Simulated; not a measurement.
Q: Pd (fcc (Cu type), Fm-3m) is relaxed with plane-wave PAW PBE. What lattice parameters of the conventional cell result?

A: a = 3.942 Å.

Measured, for comparison: a (Å) 3.876 [static lattice; 0 K; as given in Daniel Mejia-Rodriguez, S. B. Trickey, Physical review. B. (2018), arXiv:1807.09216] against 3.942. The calculation is for a static lattice.

The PBE relaxation kept the symmetry of its start. The run is not spin-polarised.

Potentials: the earlier of the program's two PAW sets.
